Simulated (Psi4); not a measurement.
**C3H3NO (oxazole): HF/def2-SVP**

Aim: the energy change on altering one bond length of C3H3NO (oxazole) at HF/def2-SVP, from 2 runs. The job is set up through a Python script.

The calculation is run with Psi4 1.11.

2 further runs of the same task are left out: 2 set aside as unsound or not needed.

**The experiment to reproduce.**

NIST CCCBDB quotes, for the gas: dipole moment 1.5 D.

The results are compared with them further down.

**1. The structure to begin with**

C3H3NO: 8 atoms, total charge 0, spin state singlet. As SMILES, `c1cocn1`. The shape is that of a PBE0-D4/def2-TZVP optimisation.

Bond lengths: C1–C2 1.348 Å, C2–O3 1.358 Å, O3–C4 1.344 Å, C1–N5 1.382 Å, C4–N5 1.285 Å, C1–H6 1.078 Å, C2–H7 1.076 Å, C4–H8 1.079 Å. Some angles: C1–C2–O3 107.9°, C2–C1–N5 109.0°, C2–O3–C4 104.3°, O3–C4–N5 114.7°, C1–N5–C4 104.2°, C1–C2–H7 135.2°, O3–C2–H7 117.0°, C2–C1–H6 129.0°, N5–C1–H6 122.1°, O3–C4–H8 116.9°.

**2. Energy and gradient at HF/def2-SVP**

The input, run.py:

```python
import psi4

psi4.set_memory('1600 MB')
psi4.set_num_threads(1)
psi4.set_output_file('psi4.out', False)

m = psi4.geometry("""
0 1
C     -0.11697405     1.75668941     0.74757565
C      1.89615119     0.37095324     0.02664514
O      1.02725512    -1.87271859    -0.86851813
C     -1.49704104    -1.70925728    -0.63343620
N     -2.29431649     0.38342543     0.30764741
H     -0.16308336     3.62997491     1.54617392
H      3.91003232     0.65233346     0.01379500
H     -2.58741301    -3.31949291    -1.24551849
units bohr
symmetry c1
""")

psi4.set_options(dict(basis='def2-SVP', reference='rhf', puream=True, e_convergence=1e-09, d_convergence=1e-08, scf_type='pk'))

e, wfn = psi4.gradient('scf', return_wfn=True)
psi4.oeprop(wfn, 'QUADRUPOLE', 'MULLIKEN_CHARGES', 'WIBERG_LOWDIN_INDICES')
print('gradient / Eh bohr^-1')
print(e.np.round(6))
print(f'energy = {wfn.energy():.10f} Eh')
```

Run with:

```console
$ python run.py
```

psi4.out, shortened:

```text
[...]
  Running in c1 symmetry.
[...]
  Nuclear repulsion =  164.211462584441165
[...]
  Multiplicity = 1
[...]
  Nalpha       = 18
  Nbeta        = 18
[...]
    Number of basis functions: 85
[...]
   @RHF iter   1:  -244.36532632388395   -2.46608e-01   4.34344e-03 DIIS/ADIIS
[...]
   @RHF iter  13:  -244.44488246172932   -1.12266e-11   7.98267e-09 DIIS
[...]
    Orbital Energies [Eh]
    ---------------------
    Doubly Occupied:
       1A    -20.639711     2A    -15.566556     3A    -11.339593
       4A    -11.302184     5A    -11.267878     6A     -1.488408
       7A     -1.230658     8A     -1.033171     9A     -0.847314
      10A     -0.816743    11A     -0.759532    12A     -0.669565
      13A     -0.634759    14A     -0.601524    15A     -0.586450
      16A     -0.464992    17A     -0.460223    18A     -0.353335
[...]
  @RHF Final Energy:  -244.44488246172932
   => Energetics <=
    Nuclear Repulsion Energy =            164.2114625844411648
    One-Electron Energy =                -657.1874970271410348
    Two-Electron Energy =                 248.5311519809705487
    Total Energy =                       -244.4448824617293212
[...]
  -Total Gradient:
     Atom            X                  Y                   Z
    ------   -----------------  -----------------  -----------------
       1       -0.008314224718     0.005619529115     0.002941129450
       2        0.007823336928     0.003399778624     0.000885556330
       3        0.020428313775    -0.015323963850    -0.007798758485
       4       -0.008254242035    -0.015260432414    -0.005973289040
       5       -0.012419148738     0.023517089052     0.010815138316
       6       -0.000560529180     0.000580442675     0.000289681303
       7        0.001169690911    -0.001185216835    -0.000578001456
       8        0.000126803058    -0.001347226367    -0.000581456418
[...]
 Multipole Moments:
 ------------------------------------------------------------------------------------
     Multipole            Electronic (a.u.)      Nuclear  (a.u.)        Total (a.u.)
 ------------------------------------------------------------------------------------
 L = 1.  Multiply by 2.5417464519 to convert [e a0] to [Debye]
 Dipole X            :         -0.2314285            0.8217875            0.5903591
 Dipole Y            :         -0.9448287            0.8734873           -0.0713414
 Dipole Z            :         -0.3859816            0.3168134           -0.0691682
 Magnitude           :                                                    0.5986632
 L = 2.  Multiply by 1.3450342976 to convert [e a0^2] to [Debye ang]
 Quadrupole XX       :       -123.4008726          101.7272608          -21.6736118
 Quadrupole XY       :         -2.9950982            6.1367199            3.1416217
[...]
  Mulliken Charges: (a.u.)
   Center  Symbol    Alpha    Beta     Spin     Total
       1     C     2.98155  2.98155  0.00000  0.03690
       2     C     2.92027  2.92027  0.00000  0.15947
       3     O     4.20288  4.20288  0.00000 -0.40576
       4     C     2.83001  2.83001  0.00000  0.33998
       5     N     3.67130  3.67130  0.00000 -0.34260
       6     H     0.46858  0.46858  0.00000  0.06285
       7     H     0.46335  0.46335  0.00000  0.07329
       8     H     0.46206  0.46206  0.00000  0.07587
   Total alpha = 18.00000, Total beta = 18.00000, Total charge =  0.00000
[...]
```

The script printed:

```text
gradient / Eh bohr^-1
[[-0.008314  0.00562   0.002941]
 [ 0.007823  0.0034    0.000886]
 [ 0.020428 -0.015324 -0.007799]
 [-0.008254 -0.01526  -0.005973]
 [-0.012419  0.023517  0.010815]
 [-0.000561  0.00058   0.00029 ]
 [ 0.00117  -0.001185 -0.000578]
 [ 0.000127 -0.001347 -0.000581]]
energy = -244.4448824617 Eh
```

Run time: 4.5 s. Hardware: 1 thread of Intel Xeon Platinum 8488C (Sapphire Rapids), shared host; peak memory 0.28 GiB.

**3. The distorted shape**

The input, c3h3no.xyz:

```xyz
8
C3H3NO
C     -0.042380     0.136573     0.057526
C      1.022920    -0.596727    -0.323974
O      0.563120    -1.784027    -0.797674
C     -0.772680    -1.697527    -0.673274
N     -1.194580    -0.590127    -0.175274
H     -0.086300     1.920900     0.818200
H      2.088620    -0.447827    -0.330774
H     -1.349680    -2.549627    -0.997174
```

The input, calc.py:

```python
import psi4

psi4.set_memory('1600 MB')
psi4.set_num_threads(1)
psi4.set_output_file('run.log', False)

with open('c3h3no.xyz') as f:
    atoms = ''.join(f.readlines()[2:])
m = psi4.geometry('0 1\n' + atoms + 'symmetry c1')

psi4.set_options({
    'puream': True,
    'e_convergence': 1e-09,
    'd_convergence': 1e-08,
    'scf_type': 'pk',
})

e_tot, wfn = psi4.gradient("hf/def2-SVP", return_wfn=True)
print('gradient / Eh bohr^-1')
print(e_tot.np.round(6))
print(f'energy = {wfn.energy():.10f} Eh')
for k, v in sorted(psi4.core.scalar_variables().items()):
    print(f'{k:45s} {v:18.10f}')
```

Run with:

```console
$ python calc.py
```

run.log, shortened:

```text
[...]
  Running in c1 symmetry.
[...]
  Nuclear repulsion =  161.529978066420568
[...]
  Multiplicity = 1
[...]
  Nalpha       = 18
  Nbeta        = 18
[...]
    Number of basis functions: 85
[...]
   @RHF iter   1:  -244.19142266703048   -3.88594e-01   4.40698e-03 DIIS/ADIIS
[...]
   @RHF iter  14:  -244.28386865729777   -4.12115e-12   6.80380e-09 DIIS
[...]
  @RHF Final Energy:  -244.28386865729777
   => Energetics <=
    Nuclear Repulsion Energy =            161.5299780664205684
    One-Electron Energy =                -651.4781025634807747
    Two-Electron Energy =                 245.6642558397624612
    Total Energy =                       -244.2838686572977736
[...]
 Multipole Moments:
 ------------------------------------------------------------------------------------
     Multipole            Electronic (a.u.)      Nuclear  (a.u.)        Total (a.u.)
 ------------------------------------------------------------------------------------
 L = 1.  Multiply by 2.5417464519 to convert [e a0] to [Debye]
 Dipole X            :         -0.2432951            0.8042903            0.5609952
 Dipole Y            :         -1.8502819            1.5843377           -0.2659442
 Dipole Z            :         -0.7697287            0.6198548           -0.1498739
 Magnitude           :                                                    0.6386738
[...]
  -Total Gradient:
     Atom            X                  Y                   Z
    ------   -----------------  -----------------  -----------------
       1        0.005244353014    -0.056962903318    -0.024527883112
       2        0.000374818124    -0.007426080674    -0.003220503800
       3        0.022150570577    -0.017381912359    -0.008787102748
       4       -0.010640307371    -0.016144087551    -0.006191799216
       5       -0.016224126635     0.007628395485     0.004319385490
       6       -0.003443266644     0.093630449560     0.039993248822
       7        0.001863364397    -0.001564955215    -0.000784458159
       8        0.000674594538    -0.001778905928    -0.000800887275
[...]
```

Standard output:

```text
gradient / Eh bohr^-1
[[ 0.005244 -0.056963 -0.024528]
 [ 0.000375 -0.007426 -0.003221]
 [ 0.022151 -0.017382 -0.008787]
 [-0.01064  -0.016144 -0.006192]
 [-0.016224  0.007628  0.004319]
 [-0.003443  0.09363   0.039993]
 [ 0.001863 -0.001565 -0.000784]
 [ 0.000675 -0.001779 -0.000801]]
energy = -244.2838686573 Eh
CURRENT ENERGY                                   -244.2838686573
CURRENT REFERENCE ENERGY                         -244.2838686573
DD SOLVATION ENERGY                                 0.0000000000
HF KINETIC ENERGY                                 242.9918721811
HF POTENTIAL ENERGY                              -487.2757408384
HF TOTAL ENERGY                                  -244.2838686573
HF VIRIAL RATIO                                     2.0053170358
NUCLEAR REPULSION ENERGY                          161.5299780664
ONE-ELECTRON ENERGY                              -651.4781025635
PCM POLARIZATION ENERGY                             0.0000000000
PE ENERGY                                           0.0000000000
SCF ITERATION ENERGY                             -244.2838686573
SCF ITERATIONS                                     14.0000000000
SCF TOTAL ENERGY                                 -244.2838686573
TWO-ELECTRON ENERGY                               245.6642558398
```

It took 4.5 s on 1 thread of Intel Xeon Platinum 8488C (Sapphire Rapids), shared host; peak memory 0.28 GiB.

**4. Outcome**

Level: HF/def2-SVP.

```
                                                         quantity          value
                                        first shape: total energy  -244.44488 Eh
                                       first shape: dipole moment         1.52 D
                                         first shape: HOMO energy       -9.61 eV
                                         first shape: LUMO energy        4.02 eV
                                       first shape: HOMO–LUMO gap       13.63 eV
                            first shape: largest force on an atom     1.476 eV/Å
                                    distorted shape: total energy  -244.28387 Eh
                                   distorted shape: dipole moment         1.62 D
                                     distorted shape: HOMO energy       -9.88 eV
                                     distorted shape: LUMO energy        1.46 eV
                                   distorted shape: HOMO–LUMO gap       11.34 eV
                        distorted shape: largest force on an atom     5.238 eV/Å
energy change with the C1–H6 bond stretched from 1.078 to 1.940 Å       4.381 eV
```

With the C1–H6 bond stretched from 1.078 to 1.940 Å the energy rises by 4.38 eV (423 kJ/mol). The first shape isn't relaxed at this level, so the change isn't measured from a minimum. A restricted reference can't describe the breaking bond well at this length. The largest force (first shape) is 1.48 eV/Å: the shape isn't a stationary point for this species at this level. Mulliken charges (first shape) run from -0.41 on O3 to +0.34 on C4; they depend strongly on the basis. The measured dipole moment is 1.50 D (NIST CCCBDB); the computed value is 0.02 D (1.4 %) too high.
